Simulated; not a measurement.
# B2 (singlet): trial inputs and their diagnosis at distance B1–B2 = 1.792 Å

3 inputs are run for B2 (singlet) as typed; the log has to tell whether the result can be used and what must change.

Computed with an electronic-structure code, Gaussian basis. Level: the settings change from run to run.

29 further runs of the same task are left out: 6 for a known fault of the program, 19 that didn't finish, 4 set aside as unsound or not needed.

## (1) The geometry

The geometry derives from a PBE0/def2-TZVP stationary point (not a proven minimum). One bond is set to the value named and the two fragments are kept rigid.

2 atoms, charge 0, spin multiplicity 1.

Atoms are counted from 1 here; the program's logs count them from 0.

Bond lengths: B1–B2 1.792 Å.

Geometry (Å):

```
B     0.00000    0.00000    0.00000
B     0.00000    0.00000    1.79200
```

## (2) Try 1

in.yaml reads:

```yaml
crystal:
  periodic: [false, false, false]
  atoms:
    - {symbol: B, position_ang: [0.000000, 0.000000, 0.000000]}
    - {symbol: B, position_ang: [0.000000, 0.000000, 1.792000]}
basis:
  gaussian: {orbitals: cc-pVDZ, fitting: {mean_field: def2-universal-jkfit}}
correlation: {active_space: {ras: {orbitals: [3, 0, 23], electrons: 3, max_holes: 2, max_particles: 2}, fixed_orbitals: true}}
output: {forces: true}
```

Command:

```
> dft run in.yaml --threads 1 --pin off --events-out ev --progress --plain --max-ram 2393MiB
```

What it wrote:

```text
Functional definition: HF
  name "HF"
  cite "Fock, Z. Phys. 61, 126 (1930) doi:10.1007/BF01340294"
  parent pbe
  exchange = exact_x
  correlation = 0
150 factors; integrals over basis functions are off by at most 4.0e-2 eV
mean field evaluation 1: about -1334.1432 eV, gradient 5.2e0 eV
mean field evaluation 2: about -1334.3216 eV, gradient 1.6e0 eV
mean field evaluation 4: about -1334.3418 eV, gradient 5.7e-2 eV
mean field evaluation 8: about -1334.4810 eV, gradient 1.1e0 eV
mean field evaluation 16: about -1334.9404 eV, gradient 4.4e0 eV
mean field -1335.35927219 eV, -49.0735481140 hartree, gradient 1.0e-6 eV, S^2 0.000000; 5 other end points of the search recorded, 0 dependent functions left out
reference -1335.35927219 eV, -49.0735481140 hartree; 5, 5 occupied and 23, 23 virtual orbitals, 150 factors
Error: 3 electrons in 26 orbitals form no window around the highest filled level of the reference
```

It took 0.15 s on 1 thread of AMD EPYC 7B13, shared host.

**Diagnosis.** The run stopped with an error. The electron count of the restricted space is wrong. Cure: count the correlated electrons again.

## (3) Try 2

in.yaml reads:

```yaml
crystal:
  periodic: [false, false, false]
  atoms:
    - {symbol: B, position_ang: [0.000000, 0.000000, 0.000000]}
    - {symbol: B, position_ang: [0.000000, 0.000000, 1.792000]}
basis:
  gaussian: {orbitals: cc-pVDZ}
magnetization: {spin_polarized: false, initial_magnetization: 1}
correlation: {method: mp2, electrons: outside_noble_gas}
```

Same command.

What it wrote:

```text
Error: a molecule whose nuclei and cores have a total charge of 10 cannot have a net charge of 0 together with 1 unpaired electrons
```

It took 0.03 s on 1 thread of AMD EPYC 7B13, shared host.

**Diagnosis.** The run was refused. The number of unpaired electrons doesn't fit the electron count. Cure: make charge and initial_magnetization agree.

## (4) Try 3

in.yaml reads:

```yaml
crystal:
  periodic: [false, false, false]
  atoms:
    - {symbol: B, position_ang: [0.000000, 0.000000, 0.000000]}
    - {symbol: B, position_ang: [0.000000, 0.000000, 3.386342]}
basis:
  gaussian: {orbitals: cc-pVDZ}
correlation: {active_space: {window: {electrons: 2, orbitals: 8}}}
```

Launched as before.

What it wrote:

```text
Functional definition: HF
  name "HF"
  cite "Fock, Z. Phys. 61, 126 (1930) doi:10.1007/BF01340294"
  parent pbe
  exchange = exact_x
  correlation = 0
266 factors; integrals over basis functions are off by at most 4.4e-4 eV
mean field evaluation 1: about -1332.8621 eV, gradient 4.0e0 eV
mean field evaluation 2: about -1332.8620 eV, gradient 4.0e0 eV
mean field evaluation 4: about -1333.0365 eV, gradient 3.2e-1 eV
mean field evaluation 8: about -1333.0374 eV, gradient 1.9e-4 eV
mean field evaluation 16: about -1333.0361 eV, gradient 3.2e-1 eV
mean field -1333.03744016 eV, -48.9882223606 hartree, gradient 1.5e-6 eV, S^2 0.000000; 2 other end points of the search recorded, 0 dependent functions left out
reference -1333.03744016 eV, -48.9882223606 hartree; 5, 5 occupied and 23, 23 virtual orbitals, 266 factors
state -1334.98377379 eV, -49.0597488021 hartree
Total energy: -1334.98377379 eV, -49.0597488021 hartree
```

Run time: 1.2 s. Hardware: 1 thread of AMD EPYC 7B13, shared host.

What is wrong: The run converged, which proves nothing about the input. The coordinates are scaled by the bohr-ångström factor. The shortest distance is 3.39 Å, against 1.79 Å in the geometry of step 1. Its energy belongs to another geometry. Fix: restore the coordinates in ångström.

## (5) How the runs ended

```
try                level                ended                                                            cause    time
  1         CISD/cc-pVDZ  stopped by an error              the electron count of the restricted space is wrong  0.15 s
  2  MP2 on ROHF/cc-pVDZ              refused  the number of unpaired electrons doesn't fit the electron count  0.03 s
  3  CASSCF(2,8)/cc-pVDZ            converged           the coordinates are scaled by the bohr-ångström factor   1.2 s
```

1 stopped by an error, 1 refused, 1 converged. The input that converges on a wrong geometry or spin is the dangerous one: no error points at it, so geometry and ⟨S²⟩ have to be checked.
